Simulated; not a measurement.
**The cluster Ca2S2: one molecule under many settings**

Aim: run the cluster Ca2S2 under a spread of inputs, and see what each costs and gives.

Method: the settings change from run to run; program: unnamed code, Gaussian basis.

1 further run of the same task is left out (set aside as unsound or not needed). Runs told in other sessions of the task aren't counted.

**1. The geometry**

The structure was relaxed beforehand with r2SCAN-D4 in a triple-zeta def2 set.

4 atoms, charge 0, spin multiplicity 1.

Atoms are counted from 1 here; the program's logs count them from 0.

Bond lengths: Ca1–S3 2.528 Å, Ca1–S4 2.528 Å, Ca2–S3 2.528 Å, Ca2–S4 2.528 Å. Angles: S3–Ca1–S4 98.6°, S3–Ca2–S4 98.6°, Ca1–S3–Ca2 81.4°, Ca1–S4–Ca2 81.4°.

**2. r2SCAN0/def2-TZVPD**

This run has atoms shaken by 0.03 Å, D4 dispersion.

Contents of in.yaml:

```yaml
crystal:
  periodic: [false, false, false]
  atoms:
    - {symbol: Ca, position_ang: [1.691370, 0.094525, -0.061168]}
    - {symbol: Ca, position_ang: [-1.639270, -0.030076, 0.084711]}
    - {symbol: S, position_ang: [-0.045241, 1.913902, 0.189652]}
    - {symbol: S, position_ang: [0.019467, -1.847087, -0.224309]}
basis:
  gaussian: {orbitals: def2-TZVPD}
hamiltonian: {xc: {name: r2SCAN0}, dispersion: d4}
output: {forces: true}
```

The run is started by

```sh
dft run in.yaml --threads 4 --pin off --events-out ev --progress --plain --max-ram 3916MiB
```

Standard output:

```text
Functional definition: r2SCAN0
  name "r2SCAN0"
  cite "Bursch, Neugebauer, Ehlert & Grimme, J. Chem. Phys. 156, 134105 (2022) doi:10.1063/5.0086040"
  cite "Furness, Kaplan, Ning, Perdew & Sun, J. Phys. Chem. Lett. 11, 8208 (2020) doi:10.1021/acs.jpclett.0c02405"
  cite "Furness, Kaplan, Ning, Perdew & Sun, J. Phys. Chem. Lett. 11, 9248 (2020) doi:10.1021/acs.jpclett.0c03077"
  parent r2scan
  parameter a = 0.25
  parameter k0 = 0.174
  parameter k1 = 0.065
  parameter a1 = 4.9479
  exchange = (1 - a)*r2scan_x(k0 = k0, k1 = k1, a1 = a1) + a*exact_x
  correlation = r2scan_c
1428 factors; their error is unknown
mean field evaluation 1: about -58542.4794 eV, gradient 4.5e1 eV
mean field evaluation 2: about -58532.5258 eV, gradient 7.3e1 eV
mean field evaluation 4: about -58548.7871 eV, gradient 4.1e0 eV
mean field evaluation 8: about -58548.8272 eV, gradient 4.4e-2 eV
mean field evaluation 16: about -58548.9721 eV, gradient 1.3e-4 eV
mean field -58548.97209788 eV, -2151.6350386786 hartree, gradient 3.8e-5 eV, S^2 0.000000; 0 other end points of the search recorded, 0 dependent functions left out
the calculation of the forces begins
reference -58548.97211273 eV, -2151.6350392241 hartree; 36, 36 occupied and 128, 128 virtual orbitals, 1428 factors
Total energy: -58549.01404699 eV, -2151.6365802798 hartree
Atom 0 at     1.691370     0.094525    -0.061168 Å, force    -0.415235    -0.162512    -0.030656 eV/Å
Atom 1 at    -1.639270    -0.030076     0.084711 Å, force    -0.213491     0.176359     0.007143 eV/Å
Atom 2 at    -0.045241     1.913902     0.189652 Å, force     0.164529     0.171703     0.038715 eV/Å
Atom 3 at     0.019467    -1.847087    -0.224309 Å, force     0.464196    -0.185549    -0.015202 eV/Å
Dipole moment:     0.092812    -0.000151     0.050156 e Å
```

It took 6 s on 4 threads of Arm Neoverse V1, shared host; peak memory 0.59 GiB.

Largest force 0.500 eV/Å, dipole 0.51 D.

**3. wB97/def2-TZVPP**

Set apart from the defaults: multiplicity 3, density fitting with def2-universal-jkfit.

Contents of in.yaml:

```yaml
crystal:
  periodic: [false, false, false]
  atoms:
    - {symbol: Ca, position_ang: [1.643827, 0.075652, -0.103753]}
    - {symbol: Ca, position_ang: [-1.643085, -0.076865, 0.114225]}
    - {symbol: S, position_ang: [-0.073685, 1.902584, 0.220147]}
    - {symbol: S, position_ang: [0.072933, -1.901370, -0.230610]}
basis:
  gaussian: {orbitals: def2-TZVPP, fitting: {mean_field: def2-universal-jkfit}}
magnetization: {spin_polarized: true, initial_magnetization: 2}
hamiltonian: {xc: {name: wB97}}
scf: {omitted_lower_state_checks: [starts]}
```

Launched as before.

Standard output, cut to the lines that bear on the results:

```text
Functional definition: wB97
  name "wB97"
  cite "Chai & Head-Gordon, J. Chem. Phys. 128, 084106 (2008) doi:10.1063/1.2834918"
  cite "Becke, J. Chem. Phys. 107, 8554 (1997) doi:10.1063/1.475007"
[...]
  # The coefficients of nought are those of the uniform gas.
[...]
      + integral(e_c_pw_opposite_spin*poly(b97_u_opposite, 1, cos1, cos2, cos3, cos4))
[...]
576 factors; integrals over basis functions are off by at most 1.3e0 eV
576 factors; integrals over basis functions are off by at most 1.4e-3 eV
[...]
mean field -58549.58847918 eV, -2151.6576902736 hartree, gradient 6.5e-6 eV, S^2 2.010432; 0 other end points of the search recorded, 0 dependent functions left out
reference -58549.58847781 eV, -2151.6576902231 hartree; 37, 35 occupied and 119, 121 virtual orbitals, 576 factors
Total energy: -58549.58847781 eV, -2151.6576902231 hartree
Checks for a lower state left out: starts
```

It took 22 s on 4 threads of Arm Neoverse V1, shared host; peak memory 0.65 GiB.

⟨S²⟩ 2.010.

**4. HSE06/cc-pVTZ**

This run has atoms shaken by 0.08 Å, finite nuclei, relativity set to none.

Contents of in.yaml:

```yaml
crystal:
  periodic: [false, false, false]
  atoms:
    - {symbol: Ca, position_ang: [1.625611, 0.036501, -0.056882]}
    - {symbol: Ca, position_ang: [-1.653088, -0.158653, 0.139275]}
    - {symbol: S, position_ang: [-0.053930, 1.821714, 0.350100]}
    - {symbol: S, position_ang: [0.049683, -1.883981, -0.161925]}
basis:
  gaussian: {orbitals: cc-pVTZ, nuclear_model: gaussian}
hamiltonian: {xc: {name: HSE06}, pseudopotentials: {relativity: none}}
scf: {omitted_lower_state_checks: [starts]}
output: {forces: true}
```

The command is unchanged.

Standard output, cut to the lines that bear on the results:

```text
Functional definition: HSE06
  name "HSE06"
  cite "Heyd, Scuseria & Ernzerhof, J. Chem. Phys. 118, 8207 (2003) doi:10.1063/1.1564060"
  cite "Krukau, Vydrov, Izmaylov & Scuseria, J. Chem. Phys. 125, 224106 (2006) doi:10.1063/1.2404663"
  cite "Heyd & Scuseria, J. Chem. Phys. 120, 7274 (2004) doi:10.1063/1.1668634"
  cite "Ernzerhof & Perdew, J. Chem. Phys. 109, 3313 (1998) doi:10.1063/1.476928"
  cite "Perdew, Burke & Ernzerhof, Phys. Rev. Lett. 77, 3865 (1996) doi:10.1103/PhysRevLett.77.3865"
  parent pbe
[...]
  # The whole range is PBE's own exchange, as in plane waves. The composition of these papers is wPBEh.
[...]
1300 factors; their error is unknown
104 factors; integrals over basis functions are off by at most 4.3e-6 eV
[...]
mean field -58535.69747480 eV, -2151.1472052781 hartree, gradient 7.2e-5 eV, S^2 0.000000; 0 other end points of the search recorded, 0 dependent functions left out
[...]
reference -58535.69753346 eV, -2151.1472074337 hartree; 36, 36 occupied and 118, 118 virtual orbitals, 1300 factors
Total energy: -58535.69753346 eV, -2151.1472074337 hartree
Atom 0 at     1.625611     0.036501    -0.056882 Å, force     0.303717     0.092405     0.022471 eV/Å
Atom 1 at    -1.653088    -0.158653     0.139275 Å, force    -0.222120     0.581735     0.127430 eV/Å
Atom 2 at    -0.053930     1.821714     0.350100 Å, force    -0.285378     0.120936    -0.004363 eV/Å
Atom 3 at     0.049683    -1.883981    -0.161925 Å, force     0.203780    -0.795076    -0.145539 eV/Å
Dipole moment:    -0.024415    -0.085502    -0.093882 e Å
Checks for a lower state left out: starts
```

It took 3.5 s on 4 threads of Arm Neoverse V1, shared host.

Largest force 0.834 eV/Å, dipole 0.62 D.

**5. wPBEh/x2c-TZVPPall**

Contents of in.yaml:

```yaml
crystal:
  periodic: [false, false, false]
  atoms:
    - {symbol: Ca, position_ang: [1.643827, 0.075652, -0.103753]}
    - {symbol: Ca, position_ang: [-1.643085, -0.076865, 0.114225]}
    - {symbol: S, position_ang: [-0.073685, 1.902584, 0.220147]}
    - {symbol: S, position_ang: [0.072933, -1.901370, -0.230610]}
basis:
  gaussian: {orbitals: x2c-TZVPPall}
hamiltonian: {xc: {name: wPBEh}}
scf: {omitted_lower_state_checks: [starts]}
```

Same command.

Standard output, cut to the lines that bear on the results:

```text
Functional definition: wPBEh
  name "wPBEh"
  cite "Heyd, Scuseria & Ernzerhof, J. Chem. Phys. 118, 8207 (2003) doi:10.1063/1.1564060"
  cite "Krukau, Vydrov, Izmaylov & Scuseria, J. Chem. Phys. 125, 224106 (2006) doi:10.1063/1.2404663"
  cite "Heyd & Scuseria, J. Chem. Phys. 120, 7274 (2004) doi:10.1063/1.1668634"
  cite "Ernzerhof & Perdew, J. Chem. Phys. 109, 3313 (1998) doi:10.1063/1.476928"
  cite "Perdew, Burke & Ernzerhof, Phys. Rev. Lett. 77, 3865 (1996) doi:10.1103/PhysRevLett.77.3865"
  parent pbe
[...]
1418 factors; their error is unknown
124 factors; integrals over basis functions are off by at most 2.4e-6 eV
[...]
mean field -58754.18164943 eV, -2159.1763506019 hartree, gradient 1.9e-5 eV, S^2 0.000000; 0 other end points of the search recorded, 0 dependent functions left out
reference -58754.18170905 eV, -2159.1763527927 hartree; 36, 36 occupied and 120, 120 virtual orbitals, 1418 factors
Total energy: -58754.18170905 eV, -2159.1763527927 hartree
Relativity: scalar
Checks for a lower state left out: starts
```

Run time: 2.4 s. Hardware: 4 threads of Arm Neoverse V1, shared host.

**6. All runs side by side**

```csv
level,charge,multiplicity,geometry,functions,energy (eV),time
r2SCAN0/def2-TZVPD,0,1,shaken,164,-58549.014,6 s
wB97/def2-TZVPP,0,3,relaxed,156,-58549.588,22 s
HSE06/cc-pVTZ,0,1,shaken,154,-58535.698,3.5 s
wPBEh/x2c-TZVPPall,0,1,relaxed,156,-58754.182,2.4 s
```

**7. Summary of results**

```
quantity                      value
    runs                          4
quickest  wPBEh/x2c-TZVPPall, 2.4 s
 slowest      wB97/def2-TZVPP, 22 s
```

What this shows: The runs differ in state or geometry as well as level, so their energies can't be set against each other. wB97/def2-TZVPP took 9 times as long as wPBEh/x2c-TZVPPall. The jobs differ in tasks and options as well as level.
